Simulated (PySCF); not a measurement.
**Isomerisation enthalpies of C4H5N**

**What was measured.**

CRC Handbook of Chemistry and Physics lists, for the gas at 298.15 K: enthalpy of formation of `c1cc[nH]c1` 108.2 kJ/mol; enthalpy of formation of `C/C=C/C#N` ((E)-2-butenenitrile) 134.3 kJ/mol; enthalpy of formation of `C=CCC#N` 159.7 kJ/mol; enthalpy of formation of `N#CC1CC1` 182.8 kJ/mol.

The runs below try to reproduce these values; the comparison stands at the end.

Differences of these values give the isomerisation enthalpies. Geometries: PBE0-D3(BJ)/def2-TZVP; runs in PySCF, gas phase, with a dispersion term only where the level names one. Total electronic energies (Eh):

```
    SMILES  PBE0-D3(BJ)/def2-TZVP  B97-2/pcSseg-2  KT3/pcSseg-2  PBE0/pcSseg-2
c1cc[nH]c1             -210.00636      -210.17447    -213.63020     -210.00151
 C/C=C/C#N             -209.97700      -210.15104    -213.60222     -209.97143
   C=CCC#N             -209.96788      -210.14158    -213.59156     -209.96222
  N#CC1CC1             -209.96812      -210.14023    -213.59149     -209.96258
```

Geometry of `c1cc[nH]c1` (Å):
```
atom  x, y, z in Å
C1     0.402    1.107   -0.085
C2    -0.893    0.706    0.330
C3    -0.936   -0.663    0.268
N4     0.282   -1.097   -0.165
C5     1.105   -0.032   -0.383
H6     0.777    2.115   -0.156
H7    -1.702    1.349    0.638
H8    -1.729   -1.357    0.498
H9     0.535   -2.058   -0.303
H10    2.117   -0.168   -0.731
```

Geometry of `C/C=C/C#N` (Å):
```
atom  x, y, z in Å
C1    -1.323    0.025    0.777
C2    -0.106   -0.414    0.053
C3     0.796    0.415   -0.473
C4     1.952   -0.047   -1.160
N5     2.897   -0.394   -1.720
H6    -2.221   -0.366    0.289
H7    -1.398    1.111    0.826
H8    -1.327   -0.373    1.796
H9     0.053   -1.484   -0.049
H10    0.683    1.492   -0.398
```

Geometry of `C=CCC#N` (Å):
```
atom  x, y, z in Å
C1    -1.697   -0.327   -0.237
C2    -0.507   -0.163    0.317
C3     0.662    0.456   -0.393
C4     1.829   -0.416   -0.397
N5     2.742   -1.115   -0.389
H6    -1.892   -0.033   -1.263
H7    -2.519   -0.763    0.317
H8    -0.330   -0.473    1.343
H9     0.401    0.697   -1.427
H10    0.952    1.394    0.094
```

Geometry of `N#CC1CC1` (Å):
```
atom  x, y, z in Å
N1     2.7175   -0.5896   -0.3350
C2     1.6530   -0.4069    0.0628
C3     0.3259   -0.1792    0.5469
C4    -0.5042    0.9112   -0.0838
C5    -0.8439   -0.5130   -0.3452
H6     0.2076   -0.3456    1.6106
H7    -0.0421    1.4801   -0.8793
H8    -1.1364    1.4825    0.5828
H9    -0.6148   -0.9219   -1.3201
H10   -1.7130   -0.9377    0.1393
```

Zero-point and thermal terms are left out, so the computed numbers are electronic energies.

## Comparison

Relative to `c1cc[nH]c1`, the lowest by measurement, in kJ/mol (measured: enthalpies at 298.15 K; computed: electronic energies):

| SMILES | measured | PBE0-D3(BJ)/def2-TZVP | B97-2/pcSseg-2 | KT3/pcSseg-2 | PBE0/pcSseg-2 |
| --- | --- | --- | --- | --- | --- |
| c1cc[nH]c1 | 0.0 | 0.0 | 0.0 | 0.0 | 0.0 |
| C/C=C/C#N | 26.1 | 77.1 | 61.5 | 73.5 | 79.0 |
| C=CCC#N | 51.5 | 101.0 | 86.3 | 101.4 | 103.1 |
| N#CC1CC1 | 74.6 | 100.4 | 89.9 | 101.6 | 102.2 |

Measured values: 108.2 kJ/mol (298.15 K; CRC Handbook of Chemistry and Physics) for the first row; the others come from the same table. Mean unsigned miss over the other isomers: B97-2/pcSseg-2 28.5, KT3/pcSseg-2 41.4, PBE0-D3(BJ)/def2-TZVP 42.1, PBE0/pcSseg-2 44.0 kJ/mol. One conformer stands for `C=CCC#N`, not necessarily the lowest, while the measurement averages over conformers. Where a level misses, the cause wasn't examined.

Wall time of the runs with 10 atoms in the input: B97-2/pcSseg-2 NMR shielding (4 runs), 14 to 37 s each; PBE0/pcSseg-2 NMR shielding (4 runs), 20 to 41 s each; KT3/pcSseg-2 NMR shielding (4 runs), 21 to 51 s each; PBE0-D3(BJ)/def2-TZVP geometry optimisation (4 runs), 55 s to 2.8 min each. They ran on 1 to 2 threads of various AMD EPYC, Arm Neoverse and Intel Xeon processors. Each time covers all that its run computed. The hosts were shared, so the times are rough.
